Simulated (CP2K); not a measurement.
# HBS (hydrogen boron sulfide) at PBE/TZV2P-MOLOPT-PBE-GTH (core potential)

Aim: the vertical singlet–triplet gap of HBS (hydrogen boron sulfide) at PBE/TZV2P-MOLOPT-PBE-GTH (core potential), from 2 runs. 

The calculation is run with CP2K 2026.2.

3 further runs of the same task are left out: 1 that didn't finish, 2 set aside as unsound or not needed.

**What was measured.**

From NIST CCCBDB, for the gas: dipole moment 1.3 D.

The results are compared with them further down.

### Step 1. The molecule

HBS has 3 atoms, charge 0, and is taken as a singlet. SMILES: `B=S`. The coordinates come from a PBE0-D4/def2-TZVP relaxation.

Bond lengths: B1–S2 1.598 Å, B1–H3 1.175 Å. Angles: S2–B1–H3 180.0°.

### Step 2. A single-point energy at PBE/TZV2P-MOLOPT-PBE-GTH (core potential)

File gas.inp:

```
&GLOBAL
 PROJECT gas
 RUN_TYPE ENERGY
 PRINT_LEVEL MEDIUM
&END

&FORCE_EVAL
 METHOD Quickstep
 &DFT
  BASIS_SET_FILE_NAME BASIS_MOLOPT_UZH
  POTENTIAL_FILE_NAME POTENTIAL_UZH
  CHARGE 0
  MULTIPLICITY 1
  &QS
   METHOD GPW
   EPS_DEFAULT 1.0E-10
  &END
  &MGRID
   CUTOFF 400
   REL_CUTOFF 50
   NGRIDS 4
  &END
  ! cluster boundary conditions
  &POISSON
   PERIODIC NONE
   POISSON_SOLVER MULTIPOLE
  &END
  ! self-consistent field
  &SCF
   SCF_GUESS ATOMIC
   EPS_SCF 1.0E-06
   MAX_SCF 50
   &OT ON
    MINIMIZER CG
    PRECONDITIONER FULL_SINGLE_INVERSE
   &END
   &OUTER_SCF
    EPS_SCF 1.0E-06
    MAX_SCF 5
   &END
  &END
  &XC
   &XC_FUNCTIONAL PBE
   &END
  &END
  ! extra output
  &PRINT
   &MOMENTS
    PERIODIC F
    REFERENCE COM
    MAX_MOMENT 1
   &END
   &MO_CUBES
    NLUMO 3
    NHOMO -1
    WRITE_CUBE F
   &END
   &HIRSHFELD OFF
   &END
  &END
 &END
 &SUBSYS
  &CELL
   ABC [angstrom] 7.8 7.3 9.7
   PERIODIC NONE
  &END
  &COORD
   SCALED T
   B    0.49256538   0.49700822   0.52083814
   S    0.54869744   0.51922740   0.36330825
   H    0.45130256   0.48077260   0.63669175
  &END
  &KIND B
   BASIS_SET TZV2P-MOLOPT-PBE-GTH-q3
   POTENTIAL GTH-PBE-q3
  &END
  &KIND S
   BASIS_SET TZV2P-MOLOPT-PBE-GTH-q6
   POTENTIAL GTH-PBE-q6
  &END
  &KIND H
   BASIS_SET TZV2P-MOLOPT-PBE-GTH-q1
   POTENTIAL GTH-PBE-q1
  &END
 &END
&END
```

Run with:

```sh
$ OMP_NUM_THREADS=1 cp2k.psmp gas.inp > gas.out
```

What it wrote:

```text
CP2K| version string:                                       CP2K version 2026.2
 CP2K| Input file name                                                   gas.inp

 GLOBAL| Basis set file name                                    BASIS_MOLOPT_UZH
 GLOBAL| Potential file name                                       POTENTIAL_UZH
 GLOBAL| Coordinate file name                                      __STD_INPUT__
 GLOBAL| Method name                                                        CP2K
 GLOBAL| Project name                                                        gas
 GLOBAL| Run type                                                         ENERGY
 GLOBAL| FFT library                                                       FFTW3
 GLOBAL| Diagonalization library                                       ScaLAPACK
 GLOBAL| Global print level                                               MEDIUM
 GLOBAL| Total number of message passing processes                             1
 GLOBAL| Number of threads for this process                                    1
 GLOBAL| CPU model name                                                  UNKNOWN

 CELL| Volume [angstrom^3]:                                           552.318000
 CELL| Vector a [angstrom]:       7.800     0.000     0.000   |a| =     7.800000
 CELL| Vector b [angstrom]:       0.000     7.300     0.000   |b| =     7.300000
 CELL| Vector c [angstrom]:       0.000     0.000     9.700   |c| =     9.700000
 CELL| Angle (b,c), alpha [degree]:                                    90.000000
 CELL| Angle (a,c), beta  [degree]:                                    90.000000
 CELL| Angle (a,b), gamma [degree]:                                    90.000000
 CELL| Numerically orthorhombic:                                             YES
 CELL| Periodicity                                                          NONE

 GENERATE|  Preliminary Number of Bonds generated:                             0
 GENERATE|  Achieved consistency in connectivity generation.

 PW_GRID| Information for grid number                                          1
 PW_GRID| Cutoff [a.u.]                                                     33.8
 PW_GRID| spherical cutoff:                                                   NO
 PW_GRID|   Bounds   1              0      49                Points:          50
 PW_GRID|   Bounds   2              0      49                Points:          50
 PW_GRID|   Bounds   3              0      49                Points:          50
 PW_GRID| Volume element (a.u.^3)  0.2982E-01     Volume (a.u.^3)      3727.2267
 PW_GRID| Grid span                                                    HALFSPACE

 DFT| Spin restricted Kohn-Sham (RKS) calculation                            RKS
 DFT| Multiplicity                                                             1
 DFT| Number of spin states                                                    1
 DFT| Charge                                                                   0
 DFT| Self-interaction correction (SIC)                                       NO
 DFT| Cutoffs: density                                              1.000000E-10
 DFT|          gradient                                             1.000000E-10
 DFT|          tau                                                  1.000000E-10
 DFT|          cutoff_smoothing_range                               0.000000E+00
 DFT| XC density smoothing                                                  NONE
 DFT| XC derivatives                                                          PW

 FUNCTIONAL| PBE:

 QS| Method:                                                                 GPW
 QS| Density plane wave grid type                        NON-SPHERICAL FULLSPACE
 QS| Number of grid levels:                                                    4
 QS| Density cutoff [a.u.]:                                                200.0
 QS| Multi grid cutoff [a.u.]: 1) grid level                               200.0
 QS|                           2) grid level                                66.7
 QS|                           3) grid level                                22.2
 QS|                           4) grid level                                 7.4
 QS| Grid level progression factor:                                          3.0
 QS| Relative density cutoff [a.u.]:                                        25.0
 QS| Interaction thresholds: eps_pgf_orb:                                1.0E-05
 QS|                         eps_filter_matrix:                          0.0E+00
 QS|                         eps_core_charge:                            1.0E-12
 QS|                         eps_rho_gspace:                             1.0E-10
 QS|                         eps_rho_rspace:                             1.0E-10
 QS|                         eps_gvg_rspace:                             1.0E-05
 QS|                         eps_ppl:                                    1.0E-02
 QS|                         eps_ppnl:                                   1.0E-07

 ATOMIC KIND INFORMATION

  1. Atomic kind: B                                     Number of atoms:       1

     Orbital Basis Set                                   TZV2P-MOLOPT-PBE-GTH-q3

       Number of orbital shell sets:                                           1
       Number of orbital shells:                                               9
       Number of primitive Cartesian functions:                                5
[... 138 lines left out ...]
  Step     Update method      Time    Convergence         Total energy    Change
[... 1 line left out ...]
  Decoupling Energy:                                              -0.0003502590
[... 1 line left out ...]
  Decoupling Energy:                                               0.0000000303
[... 1 line left out ...]
  Decoupling Energy:                                               0.0000361040
[... 1 line left out ...]
  Decoupling Energy:                                               0.0002994738
[... 1 line left out ...]
  Decoupling Energy:                                               0.0000170668
[... 1 line left out ...]
  Decoupling Energy:                                              -0.0000013838
[... 1 line left out ...]
  Decoupling Energy:                                               0.0000621259
[... 1 line left out ...]
  Decoupling Energy:                                               0.0000098986
[... 1 line left out ...]
  Decoupling Energy:                                               0.0000002187
[... 1 line left out ...]
  Decoupling Energy:                                              -0.0000006142
[... 1 line left out ...]
  Decoupling Energy:                                              -0.0000005970
[... 1 line left out ...]
  Decoupling Energy:                                               0.0000063181
[... 1 line left out ...]
  Decoupling Energy:                                               0.0000055223
[... 1 line left out ...]
  Decoupling Energy:                                               0.0000035733
[... 1 line left out ...]
  Decoupling Energy:                                               0.0000040599
[... 1 line left out ...]
  Decoupling Energy:                                               0.0000043624
[... 1 line left out ...]
  Decoupling Energy:                                               0.0000045551
[... 1 line left out ...]
  Decoupling Energy:                                               0.0000021148
[... 1 line left out ...]
  Decoupling Energy:                                               0.0000025159
[... 1 line left out ...]
  Decoupling Energy:                                               0.0000031174
[... 1 line left out ...]
  Decoupling Energy:                                               0.0000029876
[... 1 line left out ...]
  Decoupling Energy:                                               0.0000028913
[... 1 line left out ...]
  Decoupling Energy:                                               0.0000028503
[... 1 line left out ...]
  Decoupling Energy:                                               0.0000029414
[... 1 line left out ...]
  Decoupling Energy:                                               0.0000029270
[... 1 line left out ...]
  Decoupling Energy:                                               0.0000030263
[... 1 line left out ...]
  Decoupling Energy:                                               0.0000030272
[... 1 line left out ...]
  Decoupling Energy:                                               0.0000029139
[... 1 line left out ...]
  Decoupling Energy:                                               0.0000029286
    15 OT CG       0.73E-01    0.7     0.00007546       -13.6127411826 -2.53E-07
  Decoupling Energy:                                               0.0000029405
     - OT LS       0.81E-01    0.4                      -13.6127412651
  Decoupling Energy:                                               0.0000029418
    16 OT CG       0.81E-01    0.7     0.00003453       -13.6127412660 -8.33E-08
  Decoupling Energy:                                               0.0000029272
     - OT LS       0.11E+00    0.4                      -13.6127412882
  Decoupling Energy:                                               0.0000029217
    17 OT CG       0.11E+00    0.7     0.00002520       -13.6127412899 -2.40E-08
  Decoupling Energy:                                               0.0000029380
     - OT LS       0.60E-01    0.4                      -13.6127412917
  Decoupling Energy:                                               0.0000029305
    18 OT CG       0.60E-01    0.7     0.00001117       -13.6127412968 -6.87E-09
  Decoupling Energy:                                               0.0000029348
     - OT LS       0.12E+00    0.4                      -13.6127412988
  Decoupling Energy:                                               0.0000029392
    19 OT CG       0.12E+00    0.7     0.00000657       -13.6127412995 -2.70E-09
  Decoupling Energy:                                               0.0000029354
     - OT LS       0.78E-01    0.4                      -13.6127412999
  Decoupling Energy:                                               0.0000029367
    20 OT CG       0.78E-01    0.7     0.00000422       -13.6127413001 -6.08E-10
  Decoupling Energy:                                               0.0000029390
     - OT LS       0.70E-01    0.4                      -13.6127413003
  Decoupling Energy:                                               0.0000029388
    21 OT CG       0.70E-01    0.7     0.00000224       -13.6127413003 -2.26E-10
  Decoupling Energy:                                               0.0000029378
     - OT LS       0.97E-01    0.4                      -13.6127413004
  Decoupling Energy:                                               0.0000029374
    22 OT CG       0.97E-01    0.7     0.00000092       -13.6127413004 -8.71E-11

  *** SCF run converged in    22 steps ***

  Electronic density on regular grids:        -10.0000000000        0.0000000000
  Core density on regular grids:                9.9999999987       -0.0000000013
  Total charge density on r-space grids:       -0.0000000013
  Total charge density g-space grids:          -0.0000000013

  Overlap energy of the core charge distribution:               0.00000458255991
  Self energy of the core charge distribution:                -31.63364105953426
  Core Hamiltonian energy:                                      7.74385532095352
  Hartree energy:                                              13.85194932682512
  Exchange-correlation energy:                                 -3.57490947121465

  Total energy:                                               -13.61274130041037

  outer SCF iter =    1 RMS gradient =   0.92E-06 energy =        -13.6127413004
  outer SCF loop converged in   1 iterations or   43 steps

 !-----------------------------------------------------------------------------!
                     Mulliken Population Analysis

 #  Atom  Element  Kind  Atomic population                           Net charge
       1     B        1          2.680236                              0.319764
       2     S        2          6.315956                             -0.315956
       3     H        3          1.003807                             -0.003807
 # Total charge                             10.000000                  0.000000

 !-----------------------------------------------------------------------------!

 ELECTRIC/MAGNETIC MOMENTS
  Reference Point [Bohr]              7.85092413      7.07504710      7.48603131
  Charges
    Electronic=    -10.00000000    Core=    10.00000000    Total=     0.00000000
  Dipoles are based on the traditional operator.
  Dipole moment [Debye]
    X= -0.3388950E+00 Y= -0.1266007E+00 Z=  0.1157517E+01  Total=      1.2127337

  Eigenvalues of the occupied subspace spin            1
 ---------------------------------------------
      -0.66540467     -0.43077478     -0.34126170     -0.26792282
      -0.26788497
 Fermi Energy [eV] :   -7.289521

  Using OT eigensolver for additional unoccupied orbitals spin            1
  Lowest Eigenvalues of the unoccupied subspace spin            1
 -----------------------------------------------------
 OT| Eigensolver reached convergence in 55 iterations
      -0.07379802     -0.07379478      0.03692825

 HOMO - LUMO gap [eV] :    5.281374

 ENERGY| Total FORCE_EVAL ( QS ) energy [hartree]            -13.612741300410370

 MEMORY| Estimated peak process memory [MiB]                                 510

 -------------------------------------------------------------------------------
 ----                             MULTIGRID INFO                            ----
 -------------------------------------------------------------------------------
 count for grid        1:          16629          cutoff [a.u.]          200.00
 count for grid        2:          19042          cutoff [a.u.]           66.67
 count for grid        3:          10419          cutoff [a.u.]           22.22
 count for grid        4:           3767          cutoff [a.u.]            7.41
 total gridlevel count  :          49857

 -------------------------------------------------------------------------------
 -                                                                             -
 -                                T I M I N G                                  -
 -                                                                             -
 -------------------------------------------------------------------------------
 SUBROUTINE                       CALLS  ASD         SELF TIME        TOTAL TIME
                                MAXIMUM       AVERAGE  MAXIMUM  AVERAGE  MAXIMUM
 CP2K                                 1  1.0    0.071    0.071   25.043   25.043
 qs_energies                          1  2.0    0.000    0.000   24.726   24.726
 scf_env_do_scf                       1  3.0    0.000    0.000   24.274   24.274
 scf_env_do_scf_inner_loop           43  4.0    0.003    0.003   23.607   23.607
 qs_ks_update_qs_env                 44  5.0    0.000    0.000   20.459   20.459
 rebuild_ks_matrix                   43  6.0    0.000    0.000   20.457   20.457
 qs_ks_build_kohn_sham_matrix        43  7.0    0.005    0.005   20.457   20.457
 qs_vxc_create                       43  8.0    0.001    0.001   17.566   17.566
 xc_rho_set_and_dset_create          43 10.0    0.113    0.113   14.112   14.112
 xc_vxc_pw_create                    22  9.0    0.107    0.107   10.674   10.674
 xc_functional_eval                  43 11.0    0.000    0.000   10.567   10.567
 pbe_lda_eval                        43 12.0   10.567   10.567   10.567   10.567
 fft_wrap_pw1pw2                    548 10.1    0.009    0.009   10.499   10.499
 fft_wrap_pw1pw2_200                350 11.7    0.057    0.057   10.073   10.073
 fft3d_s                            549 12.0    6.896    6.896    6.906    6.906
 -------------------------------------------------------------------------------

 -------------------------------------------------------------------------------
```

It took 26 s on 1 thread of Arm Neoverse V1, shared host; peak memory 0.5 GiB.

(Continued in part 2 of 2.)
